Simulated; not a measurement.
# CH2Al (doublet): PBE, r2SCAN, PBE0, B3LYP, wB97M-V, B2PLYP, RPA-PBE over vertical spin and charge gaps, cc-pVTZ

How well do these functionals follow the top wave-function level for CH2Al (doublet) over vertical spin and charge gaps?

Method: cc-pVTZ, all electrons in the functionals, frozen cores in the correlation of double hybrids and RPA; program: unnamed code, Gaussian basis.

Plan: PBE, r2SCAN, PBE0, B3LYP, wB97M-V, B2PLYP, RPA-PBE, at charge 0, doublet; charge 0, quartet; charge 1, singlet; charge 1, triplet.

10 further runs of the same task are left out: 5 for a known fault of the program, 5 set aside as unsound or not needed.

## Step 1: The system

The geometry is a PBE0/def2-TZVP stationary point (not a proven minimum).

4 atoms, charge 0, spin multiplicity 2.

Atoms are counted from 1 here; the program's logs count them from 0.

Bond lengths: Al1–C2 1.971 Å, C2–H3 1.094 Å, C2–H4 1.094 Å. Angles: Al1–C2–H3 125.0°, Al1–C2–H4 125.0°, H3–C2–H4 109.9°.

No dispersion term is added; wB97M-V holds VV10 nonlocal correlation. B3LYP takes the VWN-RPA correlation.

The geometry shown and the zero of energy belong to the point charge 0, doublet. The yardstick, UCCSDT(Q), and other wave-function levels (R restricted, U unrestricted, valence and pair active spaces) come from earlier runs.

## Step 2: PBE, charge 0, doublet

File in.yaml:

```yaml
crystal:
  periodic: [false, false, false]
  atoms:
    - {symbol: Al, position_ang: [0.000000, 0.000000, 0.704959]}
    - {symbol: C, position_ang: [0.000000, 0.000000, -1.265754]}
    - {symbol: H, position_ang: [0.000000, -0.896128, -1.894102]}
    - {symbol: H, position_ang: [0.000000, 0.896128, -1.894102]}
basis:
  gaussian: {orbitals: cc-pVTZ}
magnetization: {spin_polarized: true, initial_magnetization: 1}
hamiltonian: {xc: {name: PBE}}
output: {orbitals: {seedname: orbitals}}
```

Launch:

```sh
> dft run in.yaml --threads 2 --pin off --events-out ev --progress --plain --max-ram 16896MiB --backend cuda --devices 0, --max-vram 18GiB
```

Log (excerpt; [...] marks lines left out):

```text
Functional definition: PBE
  name "PBE"
  cite "Perdew, Burke & Ernzerhof, Phys. Rev. Lett. 77, 3865 (1996) doi:10.1103/PhysRevLett.77.3865"
  parent pbe
[...]
557 factors; their error is unknown
[...]
mean field -7659.15096722 eV, -281.4686064865 hartree, gradient 1.9e-5 eV, S^2 0.753921; 6 other end points of the search recorded, 0 dependent functions left out
reference -7659.15099881 eV, -281.4686076472 hartree; 11, 10 occupied and 81, 82 virtual orbitals, 557 factors
Total energy: -7659.15099881 eV, -281.4686076472 hartree
```

It took 3.6 s on 1 × H100 (card shared with other runs) with 2 threads of AMD EPYC 7R13, shared host; peak host memory 0.79 GiB.

From the report: ⟨S²⟩ of the determinant 0.754 (pure doublet: 0.75).

## Step 3: PBE, charge 0, quartet

Changes to in.yaml since step 2:

```diff
@@ -9,3 +9,3 @@
   gaussian: {orbitals: cc-pVTZ}
-magnetization: {spin_polarized: true, initial_magnetization: 1}
+magnetization: {spin_polarized: true, initial_magnetization: 3}
 hamiltonian: {xc: {name: PBE}}
```

Same command.

Log (excerpt; [...] marks lines left out):

```text
Functional definition: PBE
  name "PBE"
  cite "Perdew, Burke & Ernzerhof, Phys. Rev. Lett. 77, 3865 (1996) doi:10.1103/PhysRevLett.77.3865"
  parent pbe
[...]
557 factors; their error is unknown
[...]
mean field -7657.20803408 eV, -281.3972050103 hartree, gradient 3.9e-6 eV, S^2 3.753255; 4 other end points of the search recorded, 0 dependent functions left out
reference -7657.20806899 eV, -281.3972062934 hartree; 12, 9 occupied and 80, 83 virtual orbitals, 557 factors
Total energy: -7657.20806899 eV, -281.3972062934 hartree
```

It took 3 s on 1 × H100 (card shared with other runs) with 2 threads of AMD EPYC 7R13, shared host; peak host memory 0.79 GiB.

From the report: ⟨S²⟩ of the determinant 3.753 (pure quartet: 3.75).

From charge 0, doublet: +187.5 kJ/mol.

## Step 4: PBE, charge 1, singlet

Changes to in.yaml since step 3:

```diff
@@ -9,3 +9,4 @@
   gaussian: {orbitals: cc-pVTZ}
-magnetization: {spin_polarized: true, initial_magnetization: 3}
+total_charge: 1
+magnetization: {spin_polarized: true, initial_magnetization: 0}
 hamiltonian: {xc: {name: PBE}}
```

Launch:

```sh
> dft run in.yaml --threads 1 --pin off --events-out ev --progress --plain --max-ram 2816MiB --backend cpu
```

Log (excerpt; [...] marks lines left out):

```text
Functional definition: PBE
  name "PBE"
  cite "Perdew, Burke & Ernzerhof, Phys. Rev. Lett. 77, 3865 (1996) doi:10.1103/PhysRevLett.77.3865"
  parent pbe
[...]
557 factors; their error is unknown
[...]
mean field -7651.08581626 eV, -281.1722176553 hartree, gradient 5.9e-6 eV, S^2 1.004794; 8 other end points of the search recorded, 0 dependent functions left out
reference -7651.08585223 eV, -281.1722189773 hartree; 10, 10 occupied and 82, 82 virtual orbitals, 557 factors
Total energy: -7651.08585223 eV, -281.1722189773 hartree
```

It took 6.5 s on 1 thread of AMD EPYC 7R13, shared host.

From the report: ⟨S²⟩ of the determinant 1.005 (pure singlet: 0.00). The determinant is far from a pure spin state, so its energy mixes those of several spin states (harmless only where they are near-degenerate, as at dissociation).

From charge 0, doublet: +778.2 kJ/mol.

## Step 5: PBE, charge 1, triplet

Changes to in.yaml since step 4:

```diff
@@ -10,3 +10,3 @@
 total_charge: 1
-magnetization: {spin_polarized: true, initial_magnetization: 0}
+magnetization: {spin_polarized: true, initial_magnetization: 2}
 hamiltonian: {xc: {name: PBE}}
```

Launch:

```sh
> dft run in.yaml --threads 2 --pin off --events-out ev --progress --plain --max-ram 16896MiB --backend cuda --devices 0, --max-vram 18GiB
```

Log (excerpt; [...] marks lines left out):

```text
Functional definition: PBE
  name "PBE"
  cite "Perdew, Burke & Ernzerhof, Phys. Rev. Lett. 77, 3865 (1996) doi:10.1103/PhysRevLett.77.3865"
  parent pbe
[...]
557 factors; their error is unknown
[...]
mean field -7651.26895071 eV, -281.1789477223 hartree, gradient 4.3e-5 eV, S^2 2.005393; 0 other end points of the search recorded, 0 dependent functions left out
reference -7651.26898817 eV, -281.1789490989 hartree; 11, 9 occupied and 81, 83 virtual orbitals, 557 factors
Total energy: -7651.26898817 eV, -281.1789490989 hartree
```

It took 2.6 s on 1 × H100 (card shared with other runs) with 2 threads of AMD EPYC 7R13, shared host; peak host memory 0.79 GiB.

From the report: ⟨S²⟩ of the determinant 2.005 (pure triplet: 2.00).

From charge 0, doublet: +760.5 kJ/mol.

## Step 6: r2SCAN, charge 0, doublet

Changes to in.yaml since step 5:

```diff
@@ -9,5 +9,4 @@
   gaussian: {orbitals: cc-pVTZ}
-total_charge: 1
-magnetization: {spin_polarized: true, initial_magnetization: 2}
-hamiltonian: {xc: {name: PBE}}
-output: {orbitals: {seedname: orbitals}}
+magnetization: {spin_polarized: true, initial_magnetization: 1}
+hamiltonian: {xc: {name: r2SCAN}}
+output: {forces: true}
```

The command is unchanged.

Log:

```text
Functional definition: r2SCAN
  name "r2SCAN"
  cite "Furness, Kaplan, Ning, Perdew & Sun, J. Phys. Chem. Lett. 11, 8208 (2020) doi:10.1021/acs.jpclett.0c02405"
  cite "Furness, Kaplan, Ning, Perdew & Sun, J. Phys. Chem. Lett. 11, 9248 (2020) doi:10.1021/acs.jpclett.0c03077"
  parent r2scan
  parameter k0 = 0.174
  parameter k1 = 0.065
  parameter a1 = 4.9479
  exchange = r2scan_x(k0 = k0, k1 = k1, a1 = a1)
  correlation = r2scan_c
557 factors; their error is unknown
mean field evaluation 1: about -7646.3929 eV, gradient 5.1e1 eV
mean field evaluation 2: about -7514.7702 eV, gradient 9.6e1 eV
mean field evaluation 4: about -7656.8748 eV, gradient 2.3e1 eV
mean field evaluation 8: about -7662.9904 eV, gradient 1.1e-1 eV
mean field evaluation 16: about -7662.9807 eV, gradient 6.5e-4 eV
mean field evaluation 32: about -7662.0475 eV, gradient 2.4e-5 eV
mean field -7662.98071726 eV, -281.6093472045 hartree, gradient 2.0e-5 eV, S^2 0.756963; 5 other end points of the search recorded, 0 dependent functions left out
the calculation of the forces begins
reference -7662.98072974 eV, -281.6093476631 hartree; 11, 10 occupied and 81, 82 virtual orbitals, 557 factors
Total energy: -7662.98072974 eV, -281.6093476631 hartree
Atom 0 at     0.000000     0.000000     0.704959 Å, force     0.000000     0.000000     0.054104 eV/Å
Atom 1 at     0.000000     0.000000    -1.265754 Å, force    -0.000000     0.000000    -0.034225 eV/Å
Atom 2 at     0.000000    -0.896128    -1.894102 Å, force     0.000000     0.025928    -0.009940 eV/Å
Atom 3 at     0.000000     0.896128    -1.894102 Å, force     0.000000    -0.025928    -0.009940 eV/Å
Dipole moment:     0.000000     0.000000    -0.246234 e Å
```

Run time: 4.9 s. Hardware: 1 × H100 (card shared with other runs) with 2 threads of AMD EPYC 7R13, shared host; peak host memory 0.81 GiB.

From the report: ⟨S²⟩ of the determinant 0.757 (pure doublet: 0.75).

## Step 7: r2SCAN, charge 0, quartet

Changes to in.yaml since step 6:

```diff
@@ -9,3 +9,3 @@
   gaussian: {orbitals: cc-pVTZ}
-magnetization: {spin_polarized: true, initial_magnetization: 1}
+magnetization: {spin_polarized: true, initial_magnetization: 3}
 hamiltonian: {xc: {name: r2SCAN}}
```

Same command.

Log:

```text
Functional definition: r2SCAN
  name "r2SCAN"
  cite "Furness, Kaplan, Ning, Perdew & Sun, J. Phys. Chem. Lett. 11, 8208 (2020) doi:10.1021/acs.jpclett.0c02405"
  cite "Furness, Kaplan, Ning, Perdew & Sun, J. Phys. Chem. Lett. 11, 9248 (2020) doi:10.1021/acs.jpclett.0c03077"
  parent r2scan
  parameter k0 = 0.174
  parameter k1 = 0.065
  parameter a1 = 4.9479
  exchange = r2scan_x(k0 = k0, k1 = k1, a1 = a1)
  correlation = r2scan_c
557 factors; their error is unknown
mean field evaluation 1: about -7655.6854 eV, gradient 3.1e1 eV
mean field evaluation 2: about -7632.8538 eV, gradient 5.5e1 eV
mean field evaluation 4: about -7661.2148 eV, gradient 1.5e0 eV
mean field evaluation 8: about -7661.2372 eV, gradient 4.3e-2 eV
mean field evaluation 16: about -7661.2255 eV, gradient 4.5e-5 eV
mean field evaluation 32: about -7660.7898 eV, gradient 4.0e-1 eV
mean field -7661.22545333 eV, -281.5448424447 hartree, gradient 1.5e-5 eV, S^2 3.756711; 4 other end points of the search recorded, 0 dependent functions left out
the calculation of the forces begins
reference -7661.22546710 eV, -281.5448429508 hartree; 12, 9 occupied and 80, 83 virtual orbitals, 557 factors
Total energy: -7661.22546710 eV, -281.5448429508 hartree
Atom 0 at     0.000000     0.000000     0.704959 Å, force     0.000000     0.000000    -0.315876 eV/Å
Atom 1 at     0.000000     0.000000    -1.265754 Å, force    -0.000000     0.000000    -0.327382 eV/Å
Atom 2 at     0.000000    -0.896128    -1.894102 Å, force     0.000000    -0.007078     0.321629 eV/Å
Atom 3 at     0.000000     0.896128    -1.894102 Å, force    -0.000000     0.007078     0.321629 eV/Å
Dipole moment:     0.000000    -0.000000    -0.095368 e Å
```

Wall time 3 s (1 × H100 (card shared with other runs) with 2 threads of AMD EPYC 7R13, shared host); peak host memory 0.81 GiB.

From the report: ⟨S²⟩ of the determinant 3.757 (pure quartet: 3.75).

From charge 0, doublet: +169.4 kJ/mol.

## Step 8: r2SCAN, charge 1, singlet

Changes to in.yaml since step 7:

```diff
@@ -9,4 +9,4 @@
   gaussian: {orbitals: cc-pVTZ}
-magnetization: {spin_polarized: true, initial_magnetization: 3}
+total_charge: 1
+magnetization: {spin_polarized: true, initial_magnetization: 0}
 hamiltonian: {xc: {name: r2SCAN}}
-output: {forces: true}
```

Launch:

```sh
> dft run in.yaml --threads 1 --pin off --events-out ev --progress --plain --max-ram 2816MiB --backend cpu
```

Log (excerpt; [...] marks lines left out):

```text
Functional definition: r2SCAN
  name "r2SCAN"
  cite "Furness, Kaplan, Ning, Perdew & Sun, J. Phys. Chem. Lett. 11, 8208 (2020) doi:10.1021/acs.jpclett.0c02405"
  cite "Furness, Kaplan, Ning, Perdew & Sun, J. Phys. Chem. Lett. 11, 9248 (2020) doi:10.1021/acs.jpclett.0c03077"
  parent r2scan
[...]
557 factors; their error is unknown
[...]
mean field -7655.01599421 eV, -281.3166490311 hartree, gradient 1.9e-5 eV, S^2 1.010924; 8 other end points of the search recorded, 0 dependent functions left out
reference -7655.01600857 eV, -281.3166495588 hartree; 10, 10 occupied and 82, 82 virtual orbitals, 557 factors
Total energy: -7655.01600857 eV, -281.3166495588 hartree
```

It took 15 s on 1 thread of AMD EPYC 7R13, shared host.

From the report: ⟨S²⟩ of the determinant 1.011 (pure singlet: 0.00). The determinant is far from a pure spin state, so its energy mixes those of several spin states (harmless only where they are near-degenerate, as at dissociation).

From charge 0, doublet: +768.5 kJ/mol.

## Step 9: r2SCAN, charge 1, triplet

Changes to in.yaml since step 8:

```diff
@@ -10,3 +10,4 @@
 total_charge: 1
-magnetization: {spin_polarized: true, initial_magnetization: 0}
+magnetization: {spin_polarized: true, initial_magnetization: 2}
 hamiltonian: {xc: {name: r2SCAN}}
+output: {forces: true}
```

Launch:

```sh
> dft run in.yaml --threads 2 --pin off --events-out ev --progress --plain --max-ram 16896MiB --backend cuda --devices 0, --max-vram 18GiB
```

Log:

```text
Functional definition: r2SCAN
  name "r2SCAN"
  cite "Furness, Kaplan, Ning, Perdew & Sun, J. Phys. Chem. Lett. 11, 8208 (2020) doi:10.1021/acs.jpclett.0c02405"
  cite "Furness, Kaplan, Ning, Perdew & Sun, J. Phys. Chem. Lett. 11, 9248 (2020) doi:10.1021/acs.jpclett.0c03077"
  parent r2scan
  parameter k0 = 0.174
  parameter k1 = 0.065
  parameter a1 = 4.9479
  exchange = r2scan_x(k0 = k0, k1 = k1, a1 = a1)
  correlation = r2scan_c
557 factors; their error is unknown
mean field evaluation 1: about -7641.6267 eV, gradient 5.0e1 eV
mean field evaluation 2: about -7571.6872 eV, gradient 8.6e1 eV
mean field evaluation 4: about -7654.8859 eV, gradient 6.2e0 eV
mean field evaluation 8: about -7655.2081 eV, gradient 1.2e-1 eV
mean field evaluation 16: about -7655.1966 eV, gradient 3.3e-5 eV
mean field -7655.19658907 eV, -281.3232857697 hartree, gradient 3.5e-5 eV, S^2 2.011811; 0 other end points of the search recorded, 0 dependent functions left out
the calculation of the forces begins
reference -7655.19660286 eV, -281.3232862764 hartree; 11, 9 occupied and 81, 83 virtual orbitals, 557 factors
Total energy: -7655.19660286 eV, -281.3232862764 hartree
Atom 0 at     0.000000     0.000000     0.704959 Å, force     0.000000     0.000000    -0.916542 eV/Å
Atom 1 at     0.000000     0.000000    -1.265754 Å, force     0.000000     0.000000    -0.069236 eV/Å
Atom 2 at     0.000000    -0.896128    -1.894102 Å, force     0.000000    -0.147630     0.492889 eV/Å
Atom 3 at     0.000000     0.896128    -1.894102 Å, force    -0.000000     0.147630     0.492889 eV/Å
Dipole moment:     0.000000    -0.000000     0.446247 e Å
```

It took 3.6 s on 1 × H100 (card shared with other runs) with 2 threads of AMD EPYC 7R13, shared host; peak host memory 0.81 GiB.

From the report: ⟨S²⟩ of the determinant 2.012 (pure triplet: 2.00).

From charge 0, doublet: +751.1 kJ/mol.

## Step 10: PBE0, charge 0, doublet

Changes to in.yaml since step 9:

```diff
@@ -9,5 +9,4 @@
   gaussian: {orbitals: cc-pVTZ}
-total_charge: 1
-magnetization: {spin_polarized: true, initial_magnetization: 2}
-hamiltonian: {xc: {name: r2SCAN}}
-output: {forces: true}
+magnetization: {spin_polarized: true, initial_magnetization: 1}
+hamiltonian: {xc: {name: PBE0}}
+output: {forces: true, orbitals: {seedname: orbitals}}
```

Same command.

Log (excerpt; [...] marks lines left out):

```text
Functional definition: PBE0
  name "PBE0"
  cite "Adamo & Barone, J. Chem. Phys. 110, 6158 (1999) doi:10.1063/1.478522"
  cite "Perdew, Burke & Ernzerhof, Phys. Rev. Lett. 77, 3865 (1996) doi:10.1103/PhysRevLett.77.3865"
  parent pbe
[...]
578 factors; their error is unknown
[...]
mean field -7659.96586274 eV, -281.4985533443 hartree, gradient 4.1e-5 eV, S^2 0.754658; 4 other end points of the search recorded, 0 dependent functions left out
[...]
Total energy: -7659.96588573 eV, -281.4985541893 hartree
Atom 0 at     0.000000     0.000000     0.704959 Å, force     0.000000     0.000000     0.056946 eV/Å
Atom 1 at     0.000000     0.000000    -1.265754 Å, force    -0.000000     0.000000    -0.073818 eV/Å
Atom 2 at     0.000000    -0.896128    -1.894102 Å, force     0.000000     0.016567     0.008436 eV/Å
Atom 3 at     0.000000     0.896128    -1.894102 Å, force     0.000000    -0.016567     0.008436 eV/Å
Dipole moment:     0.000000     0.000000    -0.226091 e Å
```

Wall time 5 s (1 × H100 (card shared with other runs) with 2 threads of AMD EPYC 7R13, shared host); peak host memory 0.82 GiB.

From the report: ⟨S²⟩ of the determinant 0.755 (pure doublet: 0.75).

## Step 11: PBE0, charge 0, quartet

Changes to in.yaml since step 10:

```diff
@@ -9,3 +9,3 @@
   gaussian: {orbitals: cc-pVTZ}
-magnetization: {spin_polarized: true, initial_magnetization: 1}
+magnetization: {spin_polarized: true, initial_magnetization: 3}
 hamiltonian: {xc: {name: PBE0}}
```

Launched as before.

Log (excerpt; [...] marks lines left out):

```text
Functional definition: PBE0
  name "PBE0"
  cite "Adamo & Barone, J. Chem. Phys. 110, 6158 (1999) doi:10.1063/1.478522"
  cite "Perdew, Burke & Ernzerhof, Phys. Rev. Lett. 77, 3865 (1996) doi:10.1103/PhysRevLett.77.3865"
  parent pbe
[...]
578 factors; their error is unknown
[...]
mean field -7658.05691603 eV, -281.4284008466 hartree, gradient 1.0e-5 eV, S^2 3.754824; 1 other end points of the search recorded, 0 dependent functions left out
[...]
Total energy: -7658.05694214 eV, -281.4284018063 hartree
Atom 0 at     0.000000     0.000000     0.704959 Å, force     0.000000     0.000000    -0.369500 eV/Å
Atom 1 at     0.000000     0.000000    -1.265754 Å, force    -0.000000     0.000000    -0.349385 eV/Å
Atom 2 at     0.000000    -0.896128    -1.894102 Å, force     0.000000    -0.024857     0.359443 eV/Å
Atom 3 at     0.000000     0.896128    -1.894102 Å, force     0.000000     0.024857     0.359443 eV/Å
Dipole moment:     0.000000    -0.000000    -0.109785 e Å
```

It took 3.8 s on 1 × H100 (card shared with other runs) with 2 threads of AMD EPYC 7R13, shared host; peak host memory 0.81 GiB.

From the report: ⟨S²⟩ of the determinant 3.755 (pure quartet: 3.75).

From charge 0, doublet: +184.2 kJ/mol.

## Step 12: PBE0, charge 1, singlet

Changes to in.yaml since step 11:

```diff
@@ -9,4 +9,5 @@
   gaussian: {orbitals: cc-pVTZ}
-magnetization: {spin_polarized: true, initial_magnetization: 3}
+total_charge: 1
+magnetization: {spin_polarized: true, initial_magnetization: 0}
 hamiltonian: {xc: {name: PBE0}}
-output: {forces: true, orbitals: {seedname: orbitals}}
+output: {orbitals: {seedname: orbitals}}
```

Launch:

```sh
> dft run in.yaml --threads 1 --pin off --events-out ev --progress --plain --max-ram 2816MiB --backend cpu
```

Log (excerpt; [...] marks lines left out):

```text
Functional definition: PBE0
  name "PBE0"
  cite "Adamo & Barone, J. Chem. Phys. 110, 6158 (1999) doi:10.1063/1.478522"
  cite "Perdew, Burke & Ernzerhof, Phys. Rev. Lett. 77, 3865 (1996) doi:10.1103/PhysRevLett.77.3865"
  parent pbe
[...]
578 factors; their error is unknown
[...]
mean field -7651.88204852 eV, -281.2014786512 hartree, gradient 1.6e-5 eV, S^2 1.007369; 5 other end points of the search recorded, 0 dependent functions left out
reference -7651.88207576 eV, -281.2014796522 hartree; 10, 10 occupied and 82, 82 virtual orbitals, 578 factors
Total energy: -7651.88207576 eV, -281.2014796522 hartree
```

Run time: 7.5 s. Hardware: 1 thread of AMD EPYC 7R13, shared host.

From the report: ⟨S²⟩ of the determinant 1.007 (pure singlet: 0.00). The determinant is far from a pure spin state, so its energy mixes those of several spin states (harmless only where they are near-degenerate, as at dissociation).

From charge 0, doublet: +780.0 kJ/mol.

## Step 13: PBE0, charge 1, triplet

Changes to in.yaml since step 12:

```diff
@@ -10,4 +10,4 @@
 total_charge: 1
-magnetization: {spin_polarized: true, initial_magnetization: 0}
+magnetization: {spin_polarized: true, initial_magnetization: 2}
 hamiltonian: {xc: {name: PBE0}}
-output: {orbitals: {seedname: orbitals}}
+output: {forces: true, orbitals: {seedname: orbitals}}
```

Launch:

```sh
> dft run in.yaml --threads 2 --pin off --events-out ev --progress --plain --max-ram 16896MiB --backend cuda --devices 0, --max-vram 18GiB
```

Log (excerpt; [...] marks lines left out):

```text
Functional definition: PBE0
  name "PBE0"
  cite "Adamo & Barone, J. Chem. Phys. 110, 6158 (1999) doi:10.1063/1.478522"
  cite "Perdew, Burke & Ernzerhof, Phys. Rev. Lett. 77, 3865 (1996) doi:10.1103/PhysRevLett.77.3865"
  parent pbe
[...]
578 factors; their error is unknown
[...]
mean field -7652.06590844 eV, -281.2082353785 hartree, gradient 4.9e-5 eV, S^2 2.009171; 0 other end points of the search recorded, 0 dependent functions left out
[...]
Total energy: -7652.06593665 eV, -281.2082364153 hartree
Atom 0 at     0.000000     0.000000     0.704959 Å, force     0.000000     0.000000    -0.907626 eV/Å
Atom 1 at     0.000000     0.000000    -1.265754 Å, force    -0.000000     0.000000    -0.154069 eV/Å
Atom 2 at     0.000000    -0.896128    -1.894102 Å, force     0.000000    -0.185680     0.530847 eV/Å
Atom 3 at     0.000000     0.896128    -1.894102 Å, force     0.000000     0.185680     0.530847 eV/Å
Dipole moment:     0.000000    -0.000000     0.437519 e Å
```

It took 3.4 s on 1 × H100 (card shared with other runs) with 2 threads of AMD EPYC 7R13, shared host; peak host memory 0.82 GiB.

From the report: ⟨S²⟩ of the determinant 2.009 (pure triplet: 2.00).

From charge 0, doublet: +762.2 kJ/mol.

The fields below are evaluated on a grid from the run's orbitals.

Frontier orbitals at PBE0/cc-pVTZ (alpha spin), with the share of their density that lies nearest to each atom:

| orbital | energy (eV) | lies on |
| --- | --- | --- |
| HOMO-1 | -13.73 | Al1 75 %; C2 19 % |
| HOMO | -13.34 | C2 69 %; Al1 15 %; H3, H4 about 8 % each |
| LUMO | -7.96 | Al1 90 % |

ELF in a plane through or near 4 of the atoms.

Values, 10 rows by 14 columns:
```
0.00 0.00 0.00 0.00 0.00 0.00 0.00 0.00 0.00 0.00 0.00 0.00 0.00 0.00
0.00 0.00 0.00 0.00 0.00 0.00 0.00 0.00 0.00 0.00 0.00 0.00 0.00 0.00
0.00 0.00 0.00 0.00 0.15 0.70 0.55 0.07 0.01 0.05 0.22 0.31 0.04 0.00
0.00 0.00 0.00 0.01 0.82 1.00 0.98 0.52 0.27 0.29 0.72 0.97 0.92 0.04
0.00 0.00 0.00 0.01 0.47 0.94 0.93 0.70 0.72 0.20 0.25 0.82 0.99 0.50
0.00 0.00 0.00 0.01 0.19 0.68 0.23 0.28 0.71 0.63 0.81 0.68 0.99 0.63
0.00 0.00 0.00 0.02 0.81 1.00 0.98 0.66 0.53 0.20 0.35 0.97 0.98 0.17
0.00 0.00 0.00 0.00 0.53 0.95 0.86 0.21 0.06 0.13 0.53 0.80 0.37 0.00
0.00 0.00 0.00 0.00 0.00 0.05 0.05 0.01 0.00 0.00 0.01 0.01 0.00 0.00
0.00 0.00 0.00 0.00 0.00 0.00 0.00 0.00 0.00 0.00 0.00 0.00 0.00 0.00
```
The map spans 8.8 Å across and 7.0 Å up, centred on the molecule. Atoms in the plane (x, y in Å): Al1 (1.8, 0.0), C2 (-0.2, 0.0), H3 (-0.8, -0.9), H4 (-0.8, 0.9).

On the surface of density 0.002 e/bohr³ the electrostatic potential runs from 4.84 to 8.56 V.

The spin density lies nearest to C2 47 %; Al1 43 %.

(Part 1 of 3 ends here.)
